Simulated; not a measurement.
# SiNH2 (quartet): one geometry, many settings, part 2 of 2

Gaussian basis; the settings change from run to run. The steps go on from the part before.

## (7) CASSCF(3,5)/cc-pVDZ

in.yaml

```yaml
crystal:
  periodic: [false, false, false]
  atoms:
    - {symbol: Si, position_ang: [0.000000, 0.000000, 0.651167]}
    - {symbol: N, position_ang: [0.000000, 0.000000, -1.074836]}
    - {symbol: H, position_ang: [0.000000, -0.852806, -1.603987]}
    - {symbol: H, position_ang: [0.000000, 0.852806, -1.603987]}
basis:
  gaussian: {orbitals: cc-pVDZ}
magnetization: {spin_polarized: false, initial_magnetization: 3}
correlation: {active_space: {window: {electrons: 3, orbitals: 5}, states: [{multiplicity: 4, weights: [0.5, 1, 1]}], root: 2}}
scf: {lower_state_search: off}
```

Started as:

```sh
$ dft run in.yaml --threads 1 --pin off --events-out ev --progress --plain --max-ram 2393MiB
```

The log of the run:

```text
Functional definition: HF
  name "HF"
  cite "Fock, Z. Phys. 61, 126 (1930) doi:10.1007/BF01340294"
  parent pbe
  exchange = exact_x
  correlation = 0
these checks for a lower state are left out or cut short: stability, starts, cluster_reference, orbital_swaps, neighbouring_geometries, increment
801 factors; integrals over basis functions are off by at most 2.0e-7 eV
mean field evaluation 1: about -9370.2844 eV, gradient 2.2e1 eV
mean field evaluation 2: about -9370.2869 eV, gradient 2.2e1 eV
mean field evaluation 4: about -9372.1752 eV, gradient 4.0e0 eV
mean field evaluation 8: about -9372.2714 eV, gradient 1.3e-4 eV
mean field -9372.27137270 eV, -344.4246201930 hartree, gradient 1.2e-6 eV, S^2 3.750000; 0 other end points of the search recorded, 0 dependent functions left out
reference -9372.27137270 eV, -344.4246201930 hartree; 13, 10 occupied and 29, 32 virtual orbitals, 801 factors
state -9372.12564191 eV, -344.4192646851 hartree
state -9368.38680367 eV, -344.2818649142 hartree
state -9367.32147139 eV, -344.2427146749 hartree
Total energy: -9367.32147139 eV, -344.2427146749 hartree
Checks for a lower state left out: stability, starts, cluster_reference, orbital_swaps, neighbouring_geometries, increment
```

It took 0.93 s on 1 thread of Arm Neoverse V2, shared host.

From the report: 10 determinants; active occupations (of the averaged states) 1.00, 0.80, 0.60, 0.60, 0.00.

## (8) BCCD on ROHF/cc-pVDZ

Edit in.yaml of step 7 so:

```diff
@@ -10,3 +10,3 @@
 magnetization: {spin_polarized: false, initial_magnetization: 3}
-correlation: {active_space: {window: {electrons: 3, orbitals: 5}, states: [{multiplicity: 4, weights: [0.5, 1, 1]}], root: 2}}
-scf: {lower_state_search: off}
+correlation: {method: bccd, electrons: outside_noble_gas}
+output: {forces: true}
```

Launched as before.

The log of the run:

```text
Functional definition: HF
  name "HF"
  cite "Fock, Z. Phys. 61, 126 (1930) doi:10.1007/BF01340294"
  parent pbe
  exchange = exact_x
  correlation = 0
407 factors; integrals over basis functions are off by at most 1.4e-3 eV
mean field evaluation 1: about -9370.2846 eV, gradient 2.2e1 eV
mean field evaluation 2: about -9370.2869 eV, gradient 2.2e1 eV
mean field evaluation 4: about -9372.1749 eV, gradient 4.0e0 eV
mean field evaluation 8: about -9372.2713 eV, gradient 1.3e-4 eV
mean field evaluation 16: about -9372.2676 eV, gradient 1.1e-1 eV
mean field evaluation 32: about -9371.5095 eV, gradient 1.2e1 eV
mean field evaluation 64: about -9368.0947 eV, gradient 3.7e-4 eV
mean field evaluation 96: about -9370.8987 eV, gradient 2.4e-4 eV
mean field evaluation 128: about -9367.3536 eV, gradient 1.8e-1 eV
mean field evaluation 160: about -9363.3384 eV, gradient 1.1e1 eV
mean field evaluation 192: about -9367.3539 eV, gradient 7.0e-3 eV
mean field -9372.27128263 eV, -344.4246168829 hartree, gradient 1.1e-6 eV, S^2 3.750000; 4 other end points of the search recorded, 0 dependent functions left out
determinant -9372.27128263 eV, -344.4246168829 hartree, with singles and doubles -9378.60603906 eV, -344.6574148881 hartree
determinant -9370.89872230 eV, -344.3741762211 hartree, with singles and doubles -9377.35986123 eV, -344.6116186973 hartree
6 core orbitals not correlated: weight in the atoms' cores, before any rotation towards them, 1.000 or more for the frozen orbitals, at most 0.000 for the correlated occupied ones
reference -9372.27128263 eV, -344.4246168829 hartree; 7, 4 occupied and 29, 32 virtual orbitals, 407 factors
second order -5.77664120 eV of doubles, -0.02244442 eV of singles
cycle   1  -6.32346073 eV  change    1.1e-2 eV  update   7.7e-3
cycle   2  -6.32507346 eV  change   -1.6e-3 eV  update   2.3e-3
cycle   3  -6.32452043 eV  change    5.5e-4 eV  update   9.1e-4
cycle   4  -6.32411047 eV  change    4.1e-4 eV  update   3.7e-4
cycle   5  -6.32428855 eV  change   -1.8e-4 eV  update   1.5e-4
cycle   6  -6.32430465 eV  change   -1.6e-5 eV  update   5.8e-5
cycle   7  -6.32430394 eV  change    7.2e-7 eV  update   1.9e-5
cycle   8  -6.32430649 eV  change   -2.5e-6 eV  update   6.1e-6
cycle   9  -6.32430723 eV  change   -7.4e-7 eV  update   1.7e-6
the calculation of the forces begins
Total energy: -9378.59558985 eV, -344.6570308867 hartree
Atom 0 at     0.000000     0.000000     0.651167 Å, force    -0.000000    -0.000000     0.981174 eV/Å
Atom 1 at     0.000000     0.000000    -1.074836 Å, force     0.000000     0.000000    -0.452205 eV/Å
Atom 2 at     0.000000    -0.852806    -1.603987 Å, force    -0.000000    -0.326537    -0.264485 eV/Å
Atom 3 at     0.000000     0.852806    -1.603987 Å, force     0.000000     0.326537    -0.264485 eV/Å
Dipole moment:    -0.000000     0.000000    -0.239194 e Å
```

Wall time 2.7 s (1 thread of Arm Neoverse V2, shared host).

From the report: correlation -6.3243 eV; largest double amplitude 0.05.

## (9) BCCD on ROHF/def2-SVP

Edit in.yaml of step 8 so:

```diff
@@ -8,5 +8,4 @@
 basis:
-  gaussian: {orbitals: cc-pVDZ}
+  gaussian: {orbitals: def2-SVP, point_charges: [{charge: 0.50, position_ang: [4.261, 0.596, 0.541]}]}
 magnetization: {spin_polarized: false, initial_magnetization: 3}
-correlation: {method: bccd, electrons: outside_noble_gas}
-output: {forces: true}
+correlation: {method: bccd, electrons: outside_noble_gas, diis_vectors: 4}
```

Launched as before.

The log of the run:

```text
Functional definition: HF
  name "HF"
  cite "Fock, Z. Phys. 61, 126 (1930) doi:10.1007/BF01340294"
  parent pbe
  exchange = exact_x
  correlation = 0
416 factors; integrals over basis functions are off by at most 7.8e-4 eV
mean field evaluation 1: about -9366.7318 eV, gradient 2.2e1 eV
mean field evaluation 2: about -9366.7321 eV, gradient 2.2e1 eV
mean field evaluation 4: about -9368.5727 eV, gradient 3.9e0 eV
mean field evaluation 8: about -9368.6584 eV, gradient 1.2e-4 eV
mean field evaluation 16: about -9368.6579 eV, gradient 1.0e-1 eV
mean field evaluation 32: about -9367.2393 eV, gradient 5.9e-1 eV
mean field evaluation 64: about -9367.2060 eV, gradient 4.6e-1 eV
mean field -9368.65844956 eV, -344.2918477167 hartree, gradient 1.3e-6 eV, S^2 3.750000; 3 other end points of the search recorded, 0 dependent functions left out
mean field evaluation 96: about -9367.4722 eV, gradient 2.1e0 eV
determinant -9368.65844956 eV, -344.2918477167 hartree, with singles and doubles -9374.93685664 eV, -344.5225749212 hartree
determinant -9367.20425587 eV, -344.2384070842 hartree, with singles and doubles -9373.62303789 eV, -344.4742929727 hartree
6 core orbitals not correlated: weight in the atoms' cores, before any rotation towards them, 1.000 or more for the frozen orbitals, at most 0.000 for the correlated occupied ones
reference -9368.65844956 eV, -344.2918477167 hartree; 7, 4 occupied and 29, 32 virtual orbitals, 416 factors
second order -5.73682729 eV of doubles, -0.02159132 eV of singles
cycle   1  -6.26706699 eV  change    1.1e-2 eV  update   7.2e-3
cycle   2  -6.26885145 eV  change   -1.8e-3 eV  update   2.3e-3
cycle   3  -6.26819083 eV  change    6.6e-4 eV  update   1.1e-3
cycle   4  -6.26775451 eV  change    4.4e-4 eV  update   6.8e-4
cycle   5  -6.26805123 eV  change   -3.0e-4 eV  update   4.9e-4
cycle   6  -6.26799804 eV  change    5.3e-5 eV  update   3.5e-4
cycle   7  -6.26808734 eV  change   -8.9e-5 eV  update   2.1e-4
cycle   8  -6.26801251 eV  change    7.5e-5 eV  update   9.3e-5
cycle   9  -6.26801886 eV  change   -6.4e-6 eV  update   3.5e-5
cycle  10  -6.26801104 eV  change    7.8e-6 eV  update   1.8e-5
cycle  11  -6.26801130 eV  change   -2.6e-7 eV  update   5.3e-6
Total energy: -9374.92646087 eV, -344.5221928834 hartree
```

Wall time 1.6 s (1 thread of Arm Neoverse V2, shared host).

From the report: correlation -6.2680 eV; largest double amplitude 0.04.

## (10) CCSDT on UHF/cc-pVDZ

in.yaml

```yaml
crystal:
  periodic: [false, false, false]
  atoms:
    - {symbol: Si, position_ang: [0.000000, 0.000000, 0.651167]}
    - {symbol: N, position_ang: [0.000000, 0.000000, -1.074836]}
    - {symbol: H, position_ang: [0.000000, -0.852806, -1.603987]}
    - {symbol: H, position_ang: [0.000000, 0.852806, -1.603987]}
basis:
  gaussian: {orbitals: cc-pVDZ}
magnetization: {spin_polarized: true, initial_magnetization: 3}
correlation: {method: ccsdt, electrons: outside_noble_gas, diis_vectors: 12}
```

The command is unchanged.

The log of the run:

```text
Functional definition: HF
  name "HF"
  cite "Fock, Z. Phys. 61, 126 (1930) doi:10.1007/BF01340294"
  parent pbe
  exchange = exact_x
  correlation = 0
801 factors; integrals over basis functions are off by at most 2.0e-7 eV
mean field evaluation 1: about -9370.2831 eV, gradient 1.6e1 eV
mean field evaluation 2: about -9370.2857 eV, gradient 1.6e1 eV
mean field evaluation 4: about -9372.1359 eV, gradient 3.1e0 eV
mean field evaluation 8: about -9372.3089 eV, gradient 2.0e-1 eV
mean field evaluation 16: about -9372.2672 eV, gradient 1.1e0 eV
mean field evaluation 32: about -9371.0783 eV, gradient 2.2e0 eV
mean field evaluation 64: about -9367.8907 eV, gradient 4.8e-3 eV
mean field evaluation 96: about -9368.4563 eV, gradient 1.1e0 eV
mean field evaluation 128: about -9367.4684 eV, gradient 9.5e-3 eV
mean field -9372.30982524 eV, -344.4260332977 hartree, gradient 2.1e-6 eV, S^2 3.753935; 3 other end points of the search recorded, 0 dependent functions left out
determinant -9372.30982524 eV, -344.4260332977 hartree, with singles and doubles -9378.60710274 eV, -344.6574539775 hartree
determinant -9371.20441071 eV, -344.3854100631 hartree, with singles and doubles -9377.36514138 eV, -344.6118127393 hartree
6 core orbitals not correlated: weight in the atoms' cores, before any rotation towards them, 1.000 or more for the frozen orbitals, at most 0.000 for the correlated occupied ones
reference -9372.30982524 eV, -344.4260332977 hartree; 7, 4 occupied and 29, 32 virtual orbitals, 801 factors
second order -5.76578913 eV of doubles, -0.00000000 eV of singles
cycle   1  -6.07417988 eV  change   -3.1e-1 eV  update   6.6e-2
cycle   2  -6.35869139 eV  change   -2.8e-1 eV  update   2.9e-2
cycle   3  -6.48287264 eV  change   -1.2e-1 eV  update   1.8e-2
cycle   4  -6.46775398 eV  change    1.5e-2 eV  update   7.0e-3
cycle   5  -6.46810024 eV  change   -3.5e-4 eV  update   4.1e-3
cycle   6  -6.47148817 eV  change   -3.4e-3 eV  update   1.3e-3
cycle   7  -6.47156362 eV  change   -7.5e-5 eV  update   5.9e-4
cycle   8  -6.47131572 eV  change    2.5e-4 eV  update   2.2e-4
cycle   9  -6.47135323 eV  change   -3.8e-5 eV  update   1.1e-4
cycle  10  -6.47138688 eV  change   -3.4e-5 eV  update   6.2e-5
cycle  11  -6.47138255 eV  change    4.3e-6 eV  update   3.5e-5
cycle  12  -6.47138169 eV  change    8.7e-7 eV  update   1.7e-5
cycle  13  -6.47138226 eV  change   -5.8e-7 eV  update   9.3e-6
cycle  14  -6.47137685 eV  change    5.4e-6 eV  update   5.4e-6
cycle  15  -6.47137946 eV  change   -2.6e-6 eV  update   3.3e-6
cycle  16  -6.47137957 eV  change   -1.2e-7 eV  update   2.0e-6
cycle  17  -6.47138074 eV  change   -1.2e-6 eV  update   1.2e-6
Total energy: -9378.78120597 eV, -344.6638521533 hartree
```

It took 7 s on 1 thread of Arm Neoverse V2, shared host.

From the report: ⟨S²⟩ of the determinant 3.754 (pure quartet: 3.75); correlation -6.4714 eV; T1 0.018; largest double amplitude 0.05.

## (11) All runs side by side

Where basis and cores are those of an earlier UCCSDT(Q)/cc-pVDZ run (-9378.7961 eV), and the records show the same count of frozen orbitals and kind of state, the miss against it is given; a blank cell means that this couldn't be shown.

```tsv
level	correlated	functions	energy (eV)	from UCCSDT(Q) (meV)	time
CCSD(T) on UHF/cc-pVDZ	outside noble gas	42	-9378.7653	30.7	1.8 s
MP2 on UHF/cc-pVDZ	all	42	-9378.3060		0.3 s
BCCD(T) on UHF/cc-pVDZ	outside noble gas	42	-9378.7638	32.3	1.4 s
MRCISD+Q(7,6)/STO-3G	valence	16	-9262.1892		1.1 s
HF (UHF)/6-31G*		38	-9371.6662		0.3 s
CASSCF(3,5)/cc-pVDZ (excited root 2 of an average)		42	-9367.3215		0.93 s
BCCD on ROHF/cc-pVDZ	outside noble gas	42	-9378.5956	200.5	2.7 s
BCCD on ROHF/def2-SVP (beside a point charge)	outside noble gas	42	-9374.9265		1.6 s
CCSDT on UHF/cc-pVDZ	outside noble gas	42	-9378.7812	14.9	7 s
```

## (12) Summary of results

The summary covers parts 1 to 2.

| quantity | value |
| --- | --- |
| runs | 9 |
| quickest | MP2 on UHF/cc-pVDZ, 0.3 s |
| slowest | CCSDT on UHF/cc-pVDZ, 7 s |

In words: Total energies in different bases, with other cores or another treatment of relativity can't be set against each other. CCSDT on UHF/cc-pVDZ took 23 times as long as MP2 on UHF/cc-pVDZ; the jobs differ in more than the method. Among the correlated runs with a miss given, it spans +15 to +200 meV.
